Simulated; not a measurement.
In DFT-PBE with PAW potentials, BN in the zinc blende structure (F-43m) relaxes to a = 3.625 Å. N has 4 nearest neighbours from 1.57 Å (tetrahedral); B has 4 nearest neighbours from 1.57 Å (tetrahedral). Its formation energy from the elements is -1.17 eV/atom, with no fitted shifts.

It is gapped at this level: 4.46 eV (indirect). The valence maximum lies at Γ and the conduction minimum at X (3 equivalent valleys). The screened hybrid HSE06 puts the gap at 5.78 eV. The electron mass is 0.30, 0.30, 0.91 mₑ (principal values).

The bulk modulus is 371 GPa. The relaxed-ion elastic constants in GPa are C11 = 778, C12 = 168, C44 = 441. The elastic constants imply a Debye temperature near 1890 K. Perturbation theory gives ε∞ = 4.61. Letting the ions move raises it to ε0 = 6.97. Born charges are N -1.91, B +1.91 e. The phonon dispersion is stable (no imaginary branch). Without the LO–TO term the highest mode at Γ lies at 1026 cm^-1. Bader charges are N -2.16, B +2.16 e.

Measured, for comparison: gap (eV) 6.20 [room temperature; 300 K; as given in arXiv:1206.3780] against 4.46; HSE06 5.78; a (Å) 3.593 [static lattice; 0 K; as given in Tamar Goldzak, Xiao Wang, Hong-Zhou Ye et al., The Journal of Chemical Physics (2022), arXiv:2208.04865] against 3.625; B₀ (GPa) 410 [static lattice; 0 K; as given in Daniel Mejia-Rodriguez, S. B. Trickey, Physical review. B. (2018), arXiv:1807.09216] against 371. The calculation is for a static lattice.

Symmetry was held in the PBE relaxation. The references are the lowest solids computed at this level, not always the standard phases (solids in place of the gases).

Potentials: the later of the program's two PAW sets.
